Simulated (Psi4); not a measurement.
# PF3 (phosphorus trifluoride) at TPSSh/6-311+G(d,p), part 2 of 2

Psi4 1.11.

## 3. The distorted shape: a single-point energy at TPSSh/6-311+G(d,p)

File f3p.xyz:

```xyz
4
F3P
F      0.423128    -1.028519     1.435680
P     -0.708772    -0.050719     0.953480
F     -1.473172    -1.061819     0.024280
F      0.525000     1.045200    -0.730000
```

File calc.py:

```python
import psi4

psi4.set_memory('1600 MB')
psi4.set_num_threads(1)
psi4.set_output_file('f3p.out', False)

with open('f3p.xyz') as f:
    atoms = ''.join(f.readlines()[2:])
mol = psi4.geometry('0 1\n' + atoms + 'symmetry c1')

psi4.set_options({
    'basis': '6-311+G**',
    'reference': 'rks',
    'puream': True,
    'e_convergence': 1e-09,
    'd_convergence': 1e-08,
    'scf_type': 'pk',
    'dft_radial_points': 99,
    'dft_spherical_points': 590,
})

E, wfn = psi4.energy('tpssh', return_wfn=True)
psi4.oeprop(wfn, 'LOWDIN_CHARGES', 'QUADRUPOLE', 'MAYER_INDICES', title='TPSSH')
print(f'total energy {E:.8f} hartree = {E * 27.211386:.5f} eV')
for k, v in sorted(psi4.core.scalar_variables().items()):
    print(f'{k:45s} {v:18.10f}')
```

Run with:

```
$ python calc.py
```

f3p.out:

```text
Psi4 1.11 release

   => Loading Basis Set <=

    Name: 6-311+G**
    Role: ORBITAL
    Keyword: BASIS

         ---------------------------------------------------------
                                   SCF
                              RKS Reference
                        1 Threads,   1525 MiB Core
         ---------------------------------------------------------

  ==> Geometry <==

    Molecular point group: c1
    Full point group: C1

    Geometry (in Angstrom), charge = 0, multiplicity = 1:

       Center              X                  Y                   Z               Mass
    ------------   -----------------  -----------------  -----------------  -----------------
         F            0.786077938936    -0.784945488142     0.942313575118    18.998403162730
         P           -0.345822061064     0.192854511858     0.460113575118    30.973761998420
         F           -1.110222061064    -0.818245488142    -0.469086424882    18.998403162730
         F            0.887949938936     1.288773511858    -1.223366424882    18.998403162730

  Running in c1 symmetry.

  Rotational constants: A =      0.24883  B =      0.14798  C =      0.11065 [cm^-1]
  Rotational constants: A =   7459.61811  B =   4436.18532  C =   3317.05921 [MHz]
  Nuclear repulsion =  167.921158378074722

  Charge       = 0
  Multiplicity = 1
  Electrons    = 42
  Nalpha       = 21
  Nbeta        = 21

  ==> Algorithm <==

  SCF Algorithm Type is PK.
  DIIS enabled.
  MOM disabled.
  Fractional occupation disabled.
  Guess Type is SAD.
  Energy threshold   = 1.00e-09
  Density threshold  = 1.00e-08
  Integral threshold = 1.00e-12

  ==> Primary Basis <==

  Basis Set: 6-311+G**
    Blend: 6-311+G**
    Number of shells: 44
    Number of basis functions: 96
    Number of Cartesian functions: 100
    Spherical Harmonics?: true
    Max angular momentum: 2

  ==> DFT Potential <==

   => LibXC <=

    Version 7.1.2

   => Composite Functional: TPSSH <=

    TPSSh Hyb-GGA Exchange-Correlation Functional

    Deriv               =              1
    GGA                 =           TRUE
    Meta                =           TRUE

    Exchange Hybrid     =           TRUE
    MP2 Hybrid          =          FALSE

   => Exchange Functionals <=

    0.9000   Tao, Perdew, Staroverov & Scuseria

   => Exact (HF) Exchange <=

    0.1000               HF

   => Correlation Functionals <=

    1.0000   Tao, Perdew, Staroverov & Scuseria

   => LibXC Density Thresholds  <==

    XC_HYB_MGGA_XC_TPSSH:  1.00E-15

   => Molecular Quadrature <=

    Radial Scheme          =       TREUTLER
    Pruning Scheme         =           NONE
    Nuclear Scheme         =       TREUTLER

    Blocking Scheme        =         OCTREE
    BS radius alpha        =              1
    Pruning alpha          =              1
    Radial Points          =             99
    Spherical Points       =            590
    Total Points           =         228919
    Total Blocks           =           1702
    Max Points             =            256
    Max Functions          =             91
    Weights Tolerance      =       1.00E-15

  ==> Integral Setup <==

  Using in-core PK algorithm.
   Calculation information:
      Number of atoms:                   4
      Number of AO shells:              44
      Number of primitives:             82
      Number of atomic orbitals:       100
      Number of basis functions:        96

      Integral cutoff                 1.00e-12
      Number of threads:                 1

  Performing in-core PK
  Using 21682992 doubles for integral storage.
  We computed 387877 shell quartets total.
  Whereas there are 490545 unique shell quartets.

  ==> DiskJK: Disk-Based J/K Matrices <==

    J tasked:                  Yes
    K tasked:                  Yes
    wK tasked:                  No
    Memory [MiB]:              648
    Schwarz Cutoff:          1E-12

  Cached 33.4% of DFT collocation blocks in 0.350 [GiB].

  Minimum eigenvalue in the overlap matrix is 3.5346600612E-03.
  Reciprocal condition number of the overlap matrix is 6.1802676210E-04.
    Using symmetric orthogonalization.

  ==> Pre-Iterations <==

  SCF Guess: Superposition of Atomic Densities via on-the-fly atomic UHF (no occupation information).

   -------------------------
    Irrep   Nso     Nmo
   -------------------------
     A         96      96
   -------------------------
    Total      96      96
   -------------------------

  ==> Iterations <==

                        Total Energy        Delta E     RMS |[F,P]|

   @RKS iter SAD:  -640.42428685207028   -6.40424e+02   0.00000e+00
   @RKS iter   1:  -640.74791722157397   -3.23630e-01   8.39337e-03 ADIIS/DIIS
   @RKS iter   2:  -630.91058947938927    9.83733e+00   3.19939e-02 ADIIS/DIIS
   @RKS iter   3:  -640.79572001894746   -9.88513e+00   7.74126e-03 ADIIS/DIIS
   @RKS iter   4:  -640.90361636698458   -1.07896e-01   4.86050e-03 ADIIS/DIIS
   @RKS iter   5:  -640.97039886246603   -6.67825e-02   1.19383e-03 ADIIS/DIIS
   @RKS iter   6:  -640.97550746564571   -5.10860e-03   6.35757e-04 ADIIS/DIIS
   @RKS iter   7:  -640.97701569336095   -1.50823e-03   3.29516e-05 DIIS
   @RKS iter   8:  -640.97701900126958   -3.30791e-06   1.58584e-05 DIIS
   @RKS iter   9:  -640.97701984224932   -8.40980e-07   3.59726e-06 DIIS
   @RKS iter  10:  -640.97701989632947   -5.40801e-08   1.61534e-06 DIIS
   @RKS iter  11:  -640.97701990317000   -6.84054e-09   4.28710e-07 DIIS
   @RKS iter  12:  -640.97701990387520   -7.05199e-10   7.49771e-08 DIIS
   @RKS iter  13:  -640.97701990389987   -2.46700e-11   3.72996e-09 DIIS
  Energy and wave function converged.

  ==> Post-Iterations <==

   Electrons on quadrature grid:
      Ntotal   =   41.9999990865 ; deviation = -9.135e-07

    Orbital Energies [Eh]
    ---------------------

    Doubly Occupied:

       1A    -77.137824     2A    -24.697232     3A    -24.697210
       4A    -24.529509     5A     -6.687017     6A     -4.838364
       7A     -4.836298     8A     -4.831892     9A     -1.302256
      10A     -1.266060    11A     -1.038074    12A     -0.696048
      13A     -0.585700    14A     -0.546224    15A     -0.539759
      16A     -0.494575    17A     -0.476498    18A     -0.430334
      19A     -0.331289    20A     -0.310137    21A     -0.309180

    Virtual:

      22A     -0.167354    23A     -0.084831    24A     -0.036312
      25A      0.004713    26A      0.047126    27A      0.047812
      28A      0.053476    29A      0.168133    30A      0.187618
      31A      0.192259    32A      0.199130    33A      0.206799
      34A      0.227279    35A      0.261308    36A      0.264366
      37A      0.283633    38A      0.299419    39A      0.304556
      40A      0.307482    41A      0.319356    42A      0.381552
      43A      0.422164    44A      0.564245    45A      0.572093
      46A      0.581978    47A      0.637109    48A      0.822156
      49A      0.862058    50A      1.207344    51A      1.244412
      52A      1.261676    53A      1.263239    54A      1.297351
      55A      1.318778    56A      1.320139    57A      1.329115
      58A      1.336093    59A      1.544980    60A      1.546641
      61A      1.555940    62A      1.783250    63A      1.842142
      64A      1.844314    65A      3.665179    66A      3.670820
      67A      3.673720    68A      3.682813    69A      3.684585
      70A      3.699291    71A      3.738087    72A      3.790375
      73A      3.850936    74A      3.851196    75A      3.865159
      76A      3.867954    77A      3.889646    78A      3.971754
      79A      4.156619    80A      6.120595    81A      6.193191
      82A      6.196907    83A      6.217010    84A      6.232374
      85A      6.318969    86A      6.354058    87A      6.358878
      88A      6.413573    89A      6.924421    90A     13.678059
      91A     13.742190    92A     13.755564    93A     66.890829
      94A     66.890872    95A     67.000641    96A    163.279077

    Final Occupation by Irrep:
              A
    DOCC [    21 ]
    NA   [    21 ]
    NB   [    21 ]

  @RKS Final Energy:  -640.97701990389987

   => Energetics <=

    Nuclear Repulsion Energy =            167.9211583780747219
    One-Electron Energy =               -1223.0142628347543905
    Two-Electron Energy =                 463.4126931080660370
    DFT Exchange-Correlation Energy =     -49.2966085552863049
    Empirical Dispersion Energy =           0.0000000000000000
    VV10 Nonlocal Energy =                  0.0000000000000000
    Total Energy =                       -640.9770199038998726

Computation Completed

Properties will be evaluated at   0.000000,   0.000000,   0.000000 [a0]

Properties computed using the SCF density matrix

 Multipole Moments:

 ------------------------------------------------------------------------------------
     Multipole            Electronic (a.u.)      Nuclear  (a.u.)        Total (a.u.)
 ------------------------------------------------------------------------------------

 L = 1.  Multiply by 2.5417464519 to convert [e a0] to [Debye]
 Dipole X            :         -0.8605440           -0.2136875           -1.0742316
 Dipole Y            :         -0.6592994            0.1191671           -0.5401323
 Dipole Z            :          1.1719429            0.2843096            1.4562525
 Magnitude           :                                                    1.8884882

 ------------------------------------------------------------------------------------

	total time  =         14 seconds =       0.23 minutes

Properties will be evaluated at   0.000000,   0.000000,   0.000000 [a0]

Properties computed using the TPSSH density matrix

 Multipole Moments:

 ------------------------------------------------------------------------------------
     Multipole            Electronic (a.u.)      Nuclear  (a.u.)        Total (a.u.)
 ------------------------------------------------------------------------------------

 L = 1.  Multiply by 2.5417464519 to convert [e a0] to [Debye]
 Dipole X            :         -0.8605440           -0.2136875           -1.0742316
 Dipole Y            :         -0.6592994            0.1191671           -0.5401323
 Dipole Z            :          1.1719429            0.2843096            1.4562525
 Magnitude           :                                                    1.8884882

 L = 2.  Multiply by 1.3450342976 to convert [e a0^2] to [Debye ang]
 Quadrupole XX       :       -112.5532061           91.2213986          -21.3318075
 Quadrupole XY       :        -44.4208166           42.5726273           -1.8481894
 Quadrupole XZ       :          3.6915738           -2.8913361            0.8002378
 Quadrupole YY       :       -119.6367597           96.6948412          -22.9419184
 Quadrupole YZ       :         59.8898981          -57.3559005            2.5339975
 Quadrupole ZZ       :       -116.9548563           95.0516352          -21.9032212
 Traceless XX        :          3.8284012           -3.1012264            0.7271749
 Traceless YY        :         -3.2551523            2.3722162           -0.8829361
 Traceless ZZ        :         -0.5732490            0.7290102            0.1557612

 ------------------------------------------------------------------------------------
  Lowdin Charges: (a.u.)
   Center  Symbol    Alpha    Beta     Spin     Total
       1     F     4.69491  4.69491  0.00000 -0.38982
       2     P     6.82806  6.82806  0.00000  1.34389
       3     F     4.69493  4.69493  0.00000 -0.38985
       4     F     4.78211  4.78211  0.00000 -0.56422

  Total alpha = 21.00000, Total beta = 21.00000, Total charge = -0.00000

  Mayer Bond Indices:

  Irrep: 1 Size: 4 x 4

                 1                   2                   3                   4

    1     0.00000000000000     0.72764521996452     0.06490709356026     0.02917677820421
    2     0.72764521996452     0.00000000000000     0.72762507551241     0.68594172047537
    3     0.06490709356026     0.72762507551241     0.00000000000000     0.02917380164146
    4     0.02917677820421     0.68594172047537     0.02917380164146     0.00000000000000

  Atomic Valences:

 #  #
 Irrep: 1
      1:    0.821729091728981
      2:    2.141212015952301
      3:    0.821705970714130
      4:    0.744292300321042
```

On the terminal:

```text
total energy -640.97701990 hartree = -17441.87311 eV
CURRENT ENERGY                                   -640.9770199039
CURRENT REFERENCE ENERGY                         -640.9770199039
DD SOLVATION ENERGY                                 0.0000000000
DFT FUNCTIONAL TOTAL ENERGY                      -640.9770199039
DFT TOTAL ENERGY                                 -640.9770199039
DFT VV10 ENERGY                                     0.0000000000
DFT XC ENERGY                                     -49.2966085553
GRID ELECTRONS ALPHA                               20.9999995433
GRID ELECTRONS BETA                                20.9999995433
GRID ELECTRONS TOTAL                               41.9999990865
NUCLEAR REPULSION ENERGY                          167.9211583781
ONE-ELECTRON ENERGY                             -1223.0142628348
PCM POLARIZATION ENERGY                             0.0000000000
PE ENERGY                                           0.0000000000
SCF ITERATION ENERGY                             -640.9770199039
SCF ITERATIONS                                     13.0000000000
SCF TOTAL ENERGY                                 -640.9770199039
TWO-ELECTRON ENERGY                               463.4126931081
XC GRID RADIAL POINTS                              99.0000000000
XC GRID SPHERICAL POINTS                          590.0000000000
XC GRID TOTAL POINTS                           228919.0000000000
```

Wall time 16 s (1 thread of Intel Xeon 6975P-C (Granite Rapids), shared host); peak memory 0.73 GiB.

## 4. Results

This closing draws on all 2 parts.

Level: TPSSh/6-311+G**.

```
                                                         quantity          value
                                        first shape: total energy  -641.06636 Eh
                                       first shape: dipole moment         1.25 D
                                         first shape: HOMO energy       -8.74 eV
                                         first shape: LUMO energy       -1.00 eV
                                       first shape: HOMO–LUMO gap        7.74 eV
                            first shape: largest force on an atom     1.659 eV/Å
                                    distorted shape: total energy  -640.97702 Eh
                                   distorted shape: dipole moment         4.80 D
                                     distorted shape: HOMO energy       -8.41 eV
                                     distorted shape: LUMO energy       -4.55 eV
                                   distorted shape: HOMO–LUMO gap        3.86 eV
energy change with the P2–F4 bond stretched from 1.572 to 2.357 Å       2.431 eV
```

In words: With the P2–F4 bond stretched from 1.572 to 2.357 Å the energy rises by 2.43 eV (56 kcal/mol). The first shape isn't relaxed at this level, so the change isn't measured from a minimum. A restricted reference can't describe the breaking bond well at this length. The largest force (first shape) is 1.66 eV/Å: the shape isn't a stationary point for this species at this level. Experiment gives 1.03 D for the dipole moment (NIST CCCBDB), so the computed value is 0.22 D (21 %) too high.
